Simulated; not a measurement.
## Property card for CoP2

CoP$_{2}$:
```xyz
12
Lattice="5.5194 0.0000 0.0000 0.0000 5.5232 0.0000 -2.3021 0.0000 5.0896" Properties=species:S:1:pos:R:3 pbc="T T T"
Co    -0.3118     2.7516     4.0093
Co     3.5291     2.7716     1.0803
Co     2.3780     5.5132     3.6251
Co     0.8392     0.0100     1.4645
P     -1.1269     4.8260     4.4143
P      4.3441     0.6972     0.6753
P      3.1931     2.0644     3.2201
P      0.0242     3.4588     1.8695
P      1.4562     2.0547     0.9230
P      1.7610     3.4685     4.1666
P      2.9121     4.8163     1.6218
P      0.3052     0.7069     3.4678
```

Space group P2_1/c (No. 14); conventional cell a = 5.5194 Å, b = 5.5232 Å, c = 5.5860 Å, α = γ = 90.00°, β = 114.34°.

Method: the unnamed program at the r²SCAN level (PAW). The cell and atoms are relaxed at this level. Other levels are named where they apply.

### Cell and energy

* **Volume per atom**: 12.93 Å³
* **Density**: 5.17 g/cm³
* **Formation energy from the elements (no fitted shifts)**: -0.52 eV/atom

### Electronic structure

- Band gap = 0.56 eV (smallest direct gap 0.58 eV)
- Valence-band maximum = at Y2 (k = 0.500, 0.000, 0.000 in fractions of the reciprocal vectors)
- Conduction-band minimum = off the standard path, at k = (0.031, 0.000, 0.224) in fractions of the reciprocal vectors
- Electron effective mass = 0.46, 3.3, 4.7 mₑ (principal values)
- Hole effective mass = 0.25, 1.2, 1.5 mₑ (principal values)
- HSE06 gap on the r²SCAN cell = 0.77 eV

### Mechanics

Bulk modulus (Birch–Murnaghan fit): 174 GPa
Pressure derivative B′: 4.5
Elastic constants (relaxed ions, GPa): C11 = 370, C22 = 454, C33 = 380, C12 = 53.9, C13 = 84.3, C23 = 55.9, C44 = 132, C55 = 108, C66 = 158, C15 = 26.5, C25 = -10.1, C35 = -61.8, C46 = -35.1
Mechanical stability: stable (all eigenvalues of C positive)
Hill bulk and shear moduli: 176 and 138 GPa
Young's modulus: 328 GPa
Poisson's ratio: 0.19
Debye temperature from the elastic constants: 723 K

### Dielectric response

- Electronic dielectric constant ε∞ (DFPT) = 21.5 (xx), 20.4 (yy), 21.5 (zz)
- Static dielectric constant ε0 (ions relaxed, cell fixed) = 29.6 (xx), 27.0 (yy), 32.1 (zz)
- Born charges (a third of the trace) = Co -5.11, P +2.28 to +2.83 e

### Phonons

- Highest zone-centre frequency (without LO–TO term): 495 cm⁻¹
- Zone-centre stability: no imaginary mode at Γ

### Charges

Bader charges: Co +0.19, P -0.11 to -0.09 e

Measured values beside these (the calculation is for a static lattice, so differences also hold thermal and zero-point effects unless the basis says static lattice):

```tsv
quantity	measured	r²SCAN	basis and source
gap (eV)	0.34	0.56; HSE06 0.77	transport: resistivity slope; temperature not stated; phase assumed; as given in Chung-Jin Kang, Un-Gi Jong, Yun-Hyok Kye et al., RSC Advances (2022), doi:10.1039/d2ra04175h
```

The workflow started from a Materials Project entry (that database holds measured and hypothetical structures alike); the Crystallography Open Database copy checked does not list it. Its standing as an ambient phase is unchecked. Symmetry was held in the r²SCAN relaxation. The run is not spin-polarised. The references are the lowest solids computed at this level, not always the standard phases.

Potentials: the later of the program's two PAW sets.
